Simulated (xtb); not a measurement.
xtb input (GFN2-xTB):

```bash
xtb mol.xyz --gfn 2 --sp --chrg 1 --uhf 1
```
mol.xyz:
```
4

O      0.00087921     0.00996717     0.66372784
C     -0.00069266    -0.00785239    -0.52290140
H      0.00580988     0.95150323    -1.10075038
H     -0.00868758    -0.98412628    -1.07166392
```

Output:

```
-----------------------------------------------------------
     |                   =====================                   |
     |                           x T B                           |
     |                   =====================                   |
     |                         S. Grimme                         |
     |          Mulliken Center for Theoretical Chemistry        |
     |                    University of Bonn                     |
      -----------------------------------------------------------

   xtb is free software: you can redistribute it and/or modify it under
   the terms of the GNU Lesser General Public License as published by
   the Free Software Foundation, either version 3 of the License, or
   (at your option) any later version.

   xtb is distributed in the hope that it will be useful,
   but WITHOUT ANY WARRANTY; without even the implied warranty of
   MERCHANTABILITY or FITNESS FOR A PARTICULAR PURPOSE.  See the
   GNU Lesser General Public License for more details.

   Cite this work as:
   * C. Bannwarth, E. Caldeweyher, S. Ehlert, A. Hansen, P. Pracht,
     J. Seibert, S. Spicher, S. Grimme, WIREs Comput. Mol. Sci., 2020, 11,
     e01493. DOI: 10.1002/wcms.1493

   for GFN2-xTB:
   * C. Bannwarth, S. Ehlert and S. Grimme., J. Chem. Theory Comput., 2019,
     15, 1652-1671. DOI: 10.1021/acs.jctc.8b01176
   for GFN1-xTB:
   * S. Grimme, C. Bannwarth, P. Shushkov, J. Chem. Theory Comput., 2017,
     13, 1989-2009. DOI: 10.1021/acs.jctc.7b00118
   for GFN0-xTB:
   * P. Pracht, E. Caldeweyher, S. Ehlert, S. Grimme, ChemRxiv, 2019, preprint.
     DOI: 10.26434/chemrxiv.8326202.v1
   for GFN-FF:
   * S. Spicher and S. Grimme, Angew. Chem. Int. Ed., 2020, 59, 15665-15673.
     DOI: 10.1002/anie.202004239

   for ALPB and GBSA implicit solvation:
   * S. Ehlert, M. Stahn, S. Spicher, S. Grimme, J. Chem. Theory Comput.,
     2021, 17, 4250-4261. DOI: 10.1021/acs.jctc.1c00471

   for ddCOSMO and CPCM-X implicit solvation:
   * M. Stahn, S. Ehlert, S. Grimme, J. Phys. Chem. A,
     2023, XX, XXXX-XXXX. DOI: 10.1021/acs.jpca.3c04382

   for DFT-D4:
   * E. Caldeweyher, C. Bannwarth and S. Grimme, J. Chem. Phys., 2017,
     147, 034112. DOI: 10.1063/1.4993215
   * E. Caldeweyher, S. Ehlert, A. Hansen, H. Neugebauer, S. Spicher,
     C. Bannwarth and S. Grimme, J. Chem. Phys., 2019, 150, 154122.
     DOI: 10.1063/1.5090222
   * E. Caldeweyher, J.-M. Mewes, S. Ehlert and S. Grimme, Phys. Chem. Chem. Phys.
     2020, 22, 8499-8512. DOI: 10.1039/D0CP00502A

   for sTDA-xTB:
   * S. Grimme and C. Bannwarth, J. Chem. Phys., 2016, 145, 054103.
     DOI: 10.1063/1.4959605

   in the mass-spec context:
   * V. Asgeirsson, C. Bauer and S. Grimme, Chem. Sci., 2017, 8, 4879.
     DOI: 10.1039/c7sc00601b
   * J. Koopman and S. Grimme, ACS Omega 2019, 4, 12, 15120-15133.
     DOI: 10.1021/acsomega.9b02011

   for metadynamics refer to:
   * S. Grimme, J. Chem. Theory Comput., 2019, 155, 2847-2862
     DOI: 10.1021/acs.jctc.9b00143

   for SPH calculations refer to:
   * S. Spicher and S. Grimme, J. Chem. Theory Comput., 2021, 17, 1701-1714
     DOI: 10.1021/acs.jctc.0c01306

   for ONIOM refer to:
   * C. Plett, A. Katbashev, S. Ehlert, S. Grimme, M. Bursch,
     Phys. Chem. Chem. Phys., 2023, 25, 17860-17868. DOI: 10.1039/D3CP02178E

   for DIPRO refer to:
   * J. Kohn, N. Gildemeister, S. Grimme, D. Fazzi, A. Hansen,
     J. Chem. Phys., 2023, just accepted.

   for PTB refer to:
   * S. Grimme, M. Mueller, A. Hansen, J. Chem. Phys., 2023, 158, 124111.
     DOI: 10.1063/5.0137838

   with help from (in alphabetical order)
   P. Atkinson, C. Bannwarth, F. Bohle, G. Brandenburg, E. Caldeweyher
   M. Checinski, S. Dohm, S. Ehlert, S. Ehrlich, I. Gerasimov, C. Hölzer
   A. Katbashev, J. Kohn, J. Koopman, C. Lavigne, S. Lehtola, F. März, M. Müller,
   F. Musil, H. Neugebauer, J. Pisarek, C. Plett, P. Pracht, F. Pultar,
   J. Seibert, P. Shushkov, S. Spicher, M. Stahn, M. Steiner, T. Strunk,
   J. Stückrath, T. Rose, and J. Unsleber

   ID    Z sym.   atoms
    1    8 O      1
    2    6 C      2
    3    1 H      3, 4

           -------------------------------------------------
          |                Calculation Setup                |
           -------------------------------------------------

           -------------------------------------------------
          |                 G F N 2 - x T B                 |
           -------------------------------------------------

        Reference                      10.1021/acs.jctc.8b01176
      * Hamiltonian:
        H0-scaling (s, p, d)           1.850000    2.230000    2.230000
        zeta-weighting                 0.500000
      * Dispersion:
        s8                             2.700000
        a1                             0.520000
        a2                             5.000000
        s9                             5.000000
      * Repulsion:
        kExp                           1.500000    1.000000
        rExp                           1.000000
      * Coulomb:
        alpha                          2.000000
        third order                    shell-resolved
        anisotropic                    true
        a3                             3.000000
        a5                             4.000000
        cn-shift                       1.200000
        cn-exp                         4.000000
        max-rad                        5.000000

          ...................................................
          :                      SETUP                      :
          :.................................................:
          :  # basis functions                  10          :
          :  # atomic orbitals                  10          :
          :  # shells                            6          :
          :  # electrons                        11          :
          :  max. iterations                   250          :
          :  Hamiltonian                  GFN2-xTB          :
          :  restarted?                      false          :
          :  GBSA solvation                  false          :
          :  PC potential                    false          :
          :  electronic temp.          300.0000000     K    :
          :  accuracy                    1.0000000          :
          :  -> integral cutoff          0.2500000E+02      :
          :  -> integral neglect         0.1000000E-07      :
          :  -> SCF convergence          0.1000000E-05 Eh   :
          :  -> wf. convergence          0.1000000E-03 e    :
          :  Broyden damping             0.4000000          :
          :  net charge                          1          :
          :  unpaired electrons                  1          :
          ...................................................

 iter      E             dE          RMSdq      gap      omega  full diag
   1     -6.6544874 -0.665449E+01  0.630E+00    3.20       0.0  T
   2     -6.6580602 -0.357280E-02  0.422E+00    3.44       1.0  T
   3     -6.6502500  0.781019E-02  0.192E+00    3.09       1.0  T
   4     -6.6615615 -0.113116E-01  0.149E-01    3.28       1.0  T
   5     -6.6615726 -0.110518E-04  0.339E-02    3.28       1.5  T
   6     -6.6615735 -0.947604E-06  0.129E-02    3.28       3.9  T
   7     -6.6615737 -0.151469E-06  0.214E-03    3.28      23.4  T
   8     -6.6615737  0.172229E-08  0.826E-04    3.28      60.5  T
   9     -6.6615737 -0.258680E-08  0.178E-05    3.28    2814.0  T

   *** convergence criteria satisfied after 9 iterations ***

         #    Occupation            Energy/Eh            Energy/eV
      -------------------------------------------------------------
         1        2.0000           -1.0887200             -29.6256
         2        2.0000           -0.9576223             -26.0582
         3        2.0000           -0.9279925             -25.2520
         4        2.0000           -0.9077539             -24.7012
         5        2.0000           -0.8637331             -23.5034
         6        1.0000           -0.7443025             -20.2535 (HOMO)
         7                         -0.6238145             -16.9749 (LUMO)
         8                         -0.2382292              -6.4825
         9                         -0.0816441              -2.2216
        10                          0.2617115               7.1215
      -------------------------------------------------------------
                  HL-Gap            0.1204879 Eh            3.2786 eV
             Fermi-level           -0.7440381 Eh          -20.2463 eV

 SCC (total)                   0 d,  0 h,  0 min,  0.003 sec
 SCC setup                      ...        0 min,  0.000 sec (  4.088%)
 Dispersion                     ...        0 min,  0.000 sec (  1.118%)
 classical contributions        ...        0 min,  0.000 sec (  0.588%)
 integral evaluation            ...        0 min,  0.000 sec ( 10.193%)
 iterations                     ...        0 min,  0.002 sec ( 54.771%)
 molecular gradient             ...        0 min,  0.001 sec ( 23.380%)
 printout                       ...        0 min,  0.000 sec (  5.381%)

         :::::::::::::::::::::::::::::::::::::::::::::::::::::
         ::                     SUMMARY                     ::
         :::::::::::::::::::::::::::::::::::::::::::::::::::::
         :: total energy              -6.591292511754 Eh    ::
         :: gradient norm              0.091181642162 Eh/a0 ::
         :: HOMO-LUMO gap              3.278642862562 eV    ::
         ::.................................................::
         :: SCC energy                -6.661573691846 Eh    ::
         :: -> isotropic ES            0.163220233857 Eh    ::
         :: -> anisotropic ES         -0.016106345585 Eh    ::
         :: -> anisotropic XC          0.004837871908 Eh    ::
         :: -> dispersion             -0.000399860129 Eh    ::
         :: repulsion energy           0.070281180091 Eh    ::
         :: add. restraining           0.000000000000 Eh    ::
         :: total charge               1.000000000000 e     ::
         :::::::::::::::::::::::::::::::::::::::::::::::::::::

           -------------------------------------------------
          |                Property Printout                |
           -------------------------------------------------

    * Orbital Energies and Occupations

         #    Occupation            Energy/Eh            Energy/eV
      -------------------------------------------------------------
         1        2.0000           -1.0887200             -29.6256
         2        2.0000           -0.9576223             -26.0582
         3        2.0000           -0.9279925             -25.2520
         4        2.0000           -0.9077539             -24.7012
         5        2.0000           -0.8637331             -23.5034
         6        1.0000           -0.7443025             -20.2535 (HOMO)
         7                         -0.6238145             -16.9749 (LUMO)
         8                         -0.2382292              -6.4825
         9                         -0.0816441              -2.2216
        10                          0.2617115               7.1215
      -------------------------------------------------------------
                  HL-Gap            0.1204879 Eh            3.2786 eV
             Fermi-level           -0.7440381 Eh          -20.2463 eV

     #   Z          covCN         q      C6AA      α(0)
     1   8 O        0.856     0.140    13.362     4.901
     2   6 C        2.695     0.195    23.843     7.992
     3   1 H        0.920     0.333     0.620     1.232
     4   1 H        0.920     0.333     0.620     1.232

 Mol. C6AA /au·bohr⁶  :        101.502451
 Mol. C8AA /au·bohr⁸  :       2302.300902
 Mol. α(0) /au        :         15.355541

Wiberg/Mayer (AO) data.
largest (>0.10) Wiberg bond orders for each atom

 ---------------------------------------------------------------------------
Note: The following floating-point exceptions are signalling: IEEE_DENORMAL
normal termination of xtb
     #   Z sym  total        # sym  WBO       # sym  WBO       # sym  WBO
 ---------------------------------------------------------------------------
     1   8 O    2.486 --     2 C    2.313
     2   6 C    3.800 --     1 O    2.313     4 H    0.744     3 H    0.744
     3   1 H    0.863 --     2 C    0.744
     4   1 H    0.863 --     2 C    0.744
 ---------------------------------------------------------------------------

Topologies differ in total number of bonds
Writing topology from bond orders to xtbtopo.mol

molecular dipole:
                 x           y           z       tot (Debye)
 q only:       -0.002      -0.021      -1.381
   full:       -0.002      -0.023      -1.512       3.844
molecular quadrupole (traceless):
                xx          xy          yy          xz          yz          zz
 q only:       -2.719       0.025       0.618       0.006       0.022       2.101
  q+dip:       -3.426       0.039       1.752       0.006      -0.001       1.674
   full:       -2.275       0.027       1.379       0.004      -0.007       0.896

           -------------------------------------------------
          | TOTAL ENERGY               -6.591292511754 Eh   |
          | GRADIENT NORM               0.091181642162 Eh/α |
          | HOMO-LUMO GAP               3.278642862562 eV   |
           -------------------------------------------------

------------------------------------------------------------------------
------------------------------------------------------------------------
 total:
 SCF:
```
